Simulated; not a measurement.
# PH+ (doublet): correlated methods under varied settings

Aim: run PH+ (doublet) at one geometry under a spread of methods and options, and see what each costs and gives.

Method: the settings change from run to run; program: unnamed code, Gaussian basis.

8 further runs of the same task are left out: 2 that didn't finish, 6 set aside as unsound or not needed.

### 1 The system

The geometry is a PBE0/def2-TZVP stationary point (not a proven minimum).

2 atoms, charge 1, spin multiplicity 2.

Atoms are counted from 1 here; the program's logs count them from 0.

Bond lengths: P1–H2 1.434 Å.

### 2 NEVPT4(SD)(1,2)/6-31++G**

Contents of in.yaml:

```yaml
crystal:
  periodic: [false, false, false]
  atoms:
    - {symbol: P, position_ang: [0.000000, 0.000000, 0.000000]}
    - {symbol: H, position_ang: [0.000000, 0.000000, 1.434200]}
basis:
  gaussian: {orbitals: "6-31++G**"}
total_charge: 1
magnetization: {spin_polarized: false, initial_magnetization: 1}
hamiltonian: {pseudopotentials: {relativity: none}}
correlation: {method: fic_nevpt4_sd, electrons: outside_noble_gas, active_space: {window: {electrons: 1, orbitals: 2}}}
```

Command:

```console
$ dft run in.yaml --threads 1 --pin off --events-out ev --progress --plain --max-ram 2393MiB
```

Output:

```text
Functional definition: HF
  name "HF"
  cite "Fock, Z. Phys. 61, 126 (1930) doi:10.1007/BF01340294"
  parent pbe
  exchange = exact_x
  correlation = 0
253 factors; integrals over basis functions are off by at most 7.3e-4 eV
mean field evaluation 1: about -9276.3851 eV, gradient 5.7e0 eV
mean field evaluation 2: about -9276.3876 eV, gradient 5.7e0 eV
mean field evaluation 4: about -9276.5633 eV, gradient 2.2e-1 eV
mean field evaluation 8: about -9276.5636 eV, gradient 2.0e-6 eV
mean field evaluation 16: about -9276.5636 eV, gradient 5.3e-7 eV
mean field -9276.56361722 eV, -340.9074250521 hartree, gradient 2.0e-6 eV, S^2 0.750000; 2 other end points of the search recorded, 0 dependent functions left out
reference -9276.56361722 eV, -340.9074250521 hartree; 8, 7 occupied and 21, 22 virtual orbitals, 253 factors
state -9276.56361722 eV, -340.9074250521 hartree
state -9276.56361722 eV, -340.9074250521 hartree; corrected -9279.17331997 eV, -341.0033298593 hartree
WARN: 1 active orbitals are nearly empty or full. The corrections depend on them more than the energy does, and are more stable in an active space without them
Total energy: -9279.17331997 eV, -341.0033298593 hartree
```

It took 1.3 s on 1 thread of AMD EPYC, shared host.

From the report: 1 determinant; active occupations 1.00, 0.00. The report marks this result as in doubt.

### 3 CCSD(T)/6-31G

Contents of in.yaml:

```yaml
crystal:
  periodic: [false, false, false]
  atoms:
    - {symbol: P, position_ang: [0.000000, 0.000000, 0.000000]}
    - {symbol: H, position_ang: [0.000000, 0.000000, 1.434200]}
basis:
  gaussian: {orbitals: 6-31G}
total_charge: 1
magnetization: {spin_polarized: true, initial_magnetization: 1}
hamiltonian: {xc: {name: r2SCAN}}
correlation: {method: ccsd_t, electrons: valence}
```

Launched as before.

Output:

```text
Functional definition: r2SCAN
  name "r2SCAN"
  cite "Furness, Kaplan, Ning, Perdew & Sun, J. Phys. Chem. Lett. 11, 8208 (2020) doi:10.1021/acs.jpclett.0c02405"
  cite "Furness, Kaplan, Ning, Perdew & Sun, J. Phys. Chem. Lett. 11, 9248 (2020) doi:10.1021/acs.jpclett.0c03077"
  parent r2scan
  parameter k0 = 0.174
  parameter k1 = 0.065
  parameter a1 = 4.9479
  exchange = r2scan_x(k0 = k0, k1 = k1, a1 = a1)
  correlation = r2scan_c
172 factors; integrals over basis functions are off by at most 2.5e-4 eV
mean field evaluation 1: about -9290.6050 eV, gradient 4.0e0 eV
mean field evaluation 2: about -9290.5989 eV, gradient 4.1e0 eV
mean field evaluation 4: about -9290.7317 eV, gradient 4.6e-1 eV
mean field evaluation 8: about -9290.7336 eV, gradient 1.9e-3 eV
mean field evaluation 16: about -9290.7359 eV, gradient 5.3e-1 eV
mean field evaluation 32: about -9290.7285 eV, gradient 1.3e-1 eV
mean field -9290.73358070 eV, -341.4281616052 hartree, gradient 1.7e-6 eV, S^2 0.751517; 4 other end points of the search recorded, 0 dependent functions left out
5 core orbitals not correlated: weight in the atoms' cores, before any rotation towards them, 1.000 or more for the frozen orbitals, at most 0.000 for the correlated occupied ones
reference -9275.80255324 eV, -340.8794564668 hartree; 3, 2 occupied and 7, 8 virtual orbitals, 172 factors
second order -0.84350478 eV of doubles, -0.03994611 eV of singles
cycle   1  -1.13181443 eV  change   -2.5e-1 eV  update   4.7e-2
cycle   2  -1.28003448 eV  change   -1.5e-1 eV  update   2.1e-2
cycle   3  -1.28496695 eV  change   -4.9e-3 eV  update   4.3e-3
cycle   4  -1.28622054 eV  change   -1.3e-3 eV  update   1.5e-3
cycle   5  -1.28596235 eV  change    2.6e-4 eV  update   6.3e-4
cycle   6  -1.28593682 eV  change    2.6e-5 eV  update   1.7e-4
cycle   7  -1.28603972 eV  change   -1.0e-4 eV  update   6.0e-5
cycle   8  -1.28602720 eV  change    1.3e-5 eV  update   2.4e-5
cycle   9  -1.28603342 eV  change   -6.2e-6 eV  update   4.3e-6
cycle  10  -1.28603311 eV  change    3.0e-7 eV  update   8.9e-7
perturbative correction -0.00581378 eV, -0.0002136523 hartree
Total energy: -9277.09440013 eV, -340.9269309644 hartree
```

Run time: 5 s. Hardware: 1 thread of AMD EPYC, shared host.

From the report: ⟨S²⟩ of the determinant 0.752 (pure doublet: 0.75); correlation -1.2918 eV; T1 0.012; largest double amplitude 0.09. The orbitals are Kohn-Sham ones, so correlation energy and T1 don't compare with those on Hartree-Fock orbitals.

### 4 MRCISD+Q(relaxed)(3,6)/aug-cc-pVDZ

Contents of in.yaml:

```yaml
crystal:
  periodic: [false, false, false]
  atoms:
    - {symbol: P, position_ang: [0.000000, 0.000000, 0.000000]}
    - {symbol: H, position_ang: [0.000000, 0.000000, 1.434200]}
basis:
  gaussian: {orbitals: aug-cc-pVDZ}
total_charge: 1
magnetization: {spin_polarized: false, initial_magnetization: 1}
correlation: {method: fic_mrcisd_q_relaxed, electrons: valence, active_space: {window: {electrons: 3, orbitals: 6}}}
accuracy: high
scf: {lower_state_search: light}
```

Launched as before.

Output:

```text
Functional definition: HF
  name "HF"
  cite "Fock, Z. Phys. 61, 126 (1930) doi:10.1007/BF01340294"
  parent pbe
  exchange = exact_x
  correlation = 0
605 factors; integrals over basis functions are off by at most 3.4e-9 eV
mean field evaluation 1: about -9276.9058 eV, gradient 5.7e0 eV
mean field evaluation 2: about -9276.9062 eV, gradient 5.7e0 eV
mean field evaluation 4: about -9277.1019 eV, gradient 2.5e-1 eV
mean field evaluation 8: about -9277.1023 eV, gradient 2.6e-8 eV
mean field evaluation 16: about -9277.1023 eV, gradient 3.3e-4 eV
mean field -9277.10231494 eV, -340.9272218283 hartree, gradient 2.7e-8 eV, S^2 0.750000; 2 other end points of the search recorded, 0 dependent functions left out
reference -9277.10231494 eV, -340.9272218283 hartree; 8, 7 occupied and 28, 29 virtual orbitals, 605 factors
state -9278.34014749 eV, -340.9727113353 hartree
contracted CI cycle   1: correlation 0.00000000 eV, 0.0000000000 hartree, residual 9.21e0 eV
contracted CI cycle   2: correlation -1.49007238 eV, -0.0547591498 hartree, residual 2.10e0 eV
contracted CI cycle   3: correlation -1.58695637 eV, -0.0583195707 hartree, residual 8.82e-1 eV
contracted CI cycle   4: correlation -1.60400830 eV, -0.0589462177 hartree, residual 4.03e-1 eV
contracted CI cycle   5: correlation -1.60770623 eV, -0.0590821143 hartree, residual 1.76e-1 eV
contracted CI cycle   6: correlation -1.60841534 eV, -0.0591081735 hartree, residual 6.31e-2 eV
contracted CI cycle   7: correlation -1.60851012 eV, -0.0591116566 hartree, residual 2.42e-2 eV
contracted CI cycle   8: correlation -1.60852476 eV, -0.0591121947 hartree, residual 1.01e-2 eV
contracted CI cycle   9: correlation -1.60852742 eV, -0.0591122923 hartree, residual 4.60e-3 eV
contracted CI cycle  10: correlation -1.60852798 eV, -0.0591123128 hartree, residual 2.18e-3 eV
contracted CI cycle  11: correlation -1.60852809 eV, -0.0591123171 hartree, residual 9.93e-4 eV
contracted CI cycle  12: correlation -1.60852812 eV, -0.0591123182 hartree, residual 5.25e-4 eV
contracted CI cycle  13: correlation -1.60852813 eV, -0.0591123185 hartree, residual 3.12e-4 eV
contracted CI cycle  14: correlation -1.60852813 eV, -0.0591123186 hartree, residual 1.70e-4 eV
contracted CI cycle  15: correlation -1.60852813 eV, -0.0591123186 hartree, residual 7.68e-5 eV
contracted CI cycle  16: correlation -1.60852813 eV, -0.0591123186 hartree, residual 4.45e-5 eV
contracted CI cycle  17: correlation -1.60852813 eV, -0.0591123186 hartree, residual 2.48e-5 eV
contracted CI cycle  18: correlation -1.60852813 eV, -0.0591123186 hartree, residual 9.87e-6 eV
contracted CI cycle  19: correlation -1.60852813 eV, -0.0591123186 hartree, residual 3.39e-6 eV
state -9278.34014749 eV, -340.9727113353 hartree; corrected -9280.01102989 eV, -341.0341151311 hartree
Total energy: -9280.01102989 eV, -341.0341151311 hartree
```

Run time: 8 s. Hardware: 1 thread of AMD EPYC, shared host.

From the report: 90 determinants; active occupations 1.92, 0.99, 0.06, 0.02, 0.01, 0.01.

### 5 CCSD on ROHF/pcseg-2

Contents of in.yaml:

```yaml
crystal:
  periodic: [false, false, false]
  atoms:
    - {symbol: P, position_ang: [0.000000, 0.000000, 0.000000]}
    - {symbol: H, position_ang: [0.000000, 0.000000, 1.434200]}
basis:
  gaussian: {orbitals: pcseg-2}
total_charge: 1
magnetization: {spin_polarized: false, initial_magnetization: 1}
correlation: {method: ccsd, electrons: valence}
scf: {lower_state_search: light}
```

The command is unchanged.

Output:

```text
Functional definition: HF
  name "HF"
  cite "Fock, Z. Phys. 61, 126 (1930) doi:10.1007/BF01340294"
  parent pbe
  exchange = exact_x
  correlation = 0
292 factors; integrals over basis functions are off by at most 9.2e-4 eV
mean field evaluation 1: about -9276.9811 eV, gradient 6.8e0 eV
mean field evaluation 2: about -9276.9821 eV, gradient 6.9e0 eV
mean field evaluation 4: about -9277.2006 eV, gradient 3.0e-1 eV
mean field evaluation 8: about -9277.2010 eV, gradient 9.1e-4 eV
mean field evaluation 16: about -9277.2043 eV, gradient 2.1e-1 eV
mean field evaluation 32: about -9277.2010 eV, gradient 1.0e-2 eV
mean field -9277.20098766 eV, -340.9308479838 hartree, gradient 5.8e-6 eV, S^2 0.750000; 2 other end points of the search recorded, 0 dependent functions left out
mean field evaluation 64: about -9276.5712 eV, gradient 4.8e0 eV
5 core orbitals not correlated: weight in the atoms' cores, before any rotation towards them, 1.000 or more for the frozen orbitals, at most 0.000 for the correlated occupied ones
reference -9277.20098766 eV, -340.9308479838 hartree; 3, 2 occupied and 40, 41 virtual orbitals, 292 factors
second order -2.42507088 eV of doubles, -0.08158023 eV of singles
cycle   1  -2.96757179 eV  change   -4.6e-1 eV  update   5.4e-2
cycle   2  -3.16539033 eV  change   -2.0e-1 eV  update   2.2e-2
cycle   3  -3.17716655 eV  change   -1.2e-2 eV  update   6.2e-3
cycle   4  -3.17879878 eV  change   -1.6e-3 eV  update   1.8e-3
cycle   5  -3.17848681 eV  change    3.1e-4 eV  update   7.0e-4
cycle   6  -3.17843724 eV  change    5.0e-5 eV  update   2.3e-4
cycle   7  -3.17854090 eV  change   -1.0e-4 eV  update   6.7e-5
cycle   8  -3.17851403 eV  change    2.7e-5 eV  update   1.9e-5
cycle   9  -3.17850895 eV  change    5.1e-6 eV  update   6.8e-6
cycle  10  -3.17851247 eV  change   -3.5e-6 eV  update   2.5e-6
Total energy: -9280.37950013 eV, -341.0476561627 hartree
```

It took 3.7 s on 1 thread of AMD EPYC, shared host.

From the report: correlation -3.1785 eV; T1 0.020; largest double amplitude 0.07.

### 6 MRCISD+Q(relaxed)(3,4)/def2-SVPD

Contents of in.yaml:

```yaml
crystal:
  periodic: [false, false, false]
  atoms:
    - {symbol: P, position_ang: [0.000000, 0.000000, 0.000000]}
    - {symbol: H, position_ang: [0.000000, 0.000000, 1.434200]}
basis:
  gaussian: {orbitals: def2-SVPD}
total_charge: 1
magnetization: {spin_polarized: false, initial_magnetization: 1}
correlation: {method: fic_mrcisd_q_relaxed, electrons: valence, active_space: {window: {electrons: 3, orbitals: 4}}}
accuracy: high
```

The command is unchanged.

Output:

```text
Functional definition: HF
  name "HF"
  cite "Fock, Z. Phys. 61, 126 (1930) doi:10.1007/BF01340294"
  parent pbe
  exchange = exact_x
  correlation = 0
494 factors; integrals over basis functions are off by at most 3.3e-9 eV
mean field evaluation 1: about -9273.9556 eV, gradient 5.7e0 eV
mean field evaluation 2: about -9273.9578 eV, gradient 5.7e0 eV
mean field evaluation 4: about -9274.1303 eV, gradient 2.4e-1 eV
mean field evaluation 8: about -9274.1306 eV, gradient 1.4e-8 eV
mean field evaluation 16: about -9274.1306 eV, gradient 3.5e-4 eV
mean field -9274.13060997 eV, -340.8180136847 hartree, gradient 2.9e-8 eV, S^2 0.750000; 2 other end points of the search recorded, 0 dependent functions left out
reference -9274.13060997 eV, -340.8180136847 hartree; 8, 7 occupied and 24, 25 virtual orbitals, 494 factors
state -9274.99940470 eV, -340.8499413023 hartree
contracted CI cycle   1: correlation 0.00000000 eV, 0.0000000000 hartree, residual 1.01e1 eV
contracted CI cycle   2: correlation -1.84674506 eV, -0.0678666292 hartree, residual 2.27e0 eV
contracted CI cycle   3: correlation -1.95839662 eV, -0.0719697482 hartree, residual 9.63e-1 eV
contracted CI cycle   4: correlation -1.97974816 eV, -0.0727544030 hartree, residual 4.27e-1 eV
contracted CI cycle   5: correlation -1.98398898 eV, -0.0729102503 hartree, residual 1.79e-1 eV
contracted CI cycle   6: correlation -1.98474409 eV, -0.0729380001 hartree, residual 7.13e-2 eV
contracted CI cycle   7: correlation -1.98486647 eV, -0.0729424973 hartree, residual 2.73e-2 eV
contracted CI cycle   8: correlation -1.98488516 eV, -0.0729431843 hartree, residual 1.01e-2 eV
contracted CI cycle   9: correlation -1.98488762 eV, -0.0729432747 hartree, residual 3.98e-3 eV
contracted CI cycle  10: correlation -1.98488800 eV, -0.0729432885 hartree, residual 1.64e-3 eV
contracted CI cycle  11: correlation -1.98488806 eV, -0.0729432908 hartree, residual 6.56e-4 eV
contracted CI cycle  12: correlation -1.98488807 eV, -0.0729432912 hartree, residual 3.45e-4 eV
contracted CI cycle  13: correlation -1.98488808 eV, -0.0729432914 hartree, residual 1.81e-4 eV
contracted CI cycle  14: correlation -1.98488808 eV, -0.0729432914 hartree, residual 7.18e-5 eV
contracted CI cycle  15: correlation -1.98488808 eV, -0.0729432914 hartree, residual 2.08e-5 eV
contracted CI cycle  16: correlation -1.98488808 eV, -0.0729432914 hartree, residual 5.63e-6 eV
contracted CI cycle  17: correlation -1.98488808 eV, -0.0729432914 hartree, residual 1.66e-6 eV
state -9274.99940470 eV, -340.8499413023 hartree; corrected -9277.08113339 eV, -340.9264434208 hartree
Total energy: -9277.08113339 eV, -340.9264434208 hartree
```

Wall time 3.2 s (1 thread of AMD EPYC, shared host).

From the report: 6 determinants; active occupations 1.93, 1.00, 0.05, 0.02.

(Part 1 of 2 ends here.)
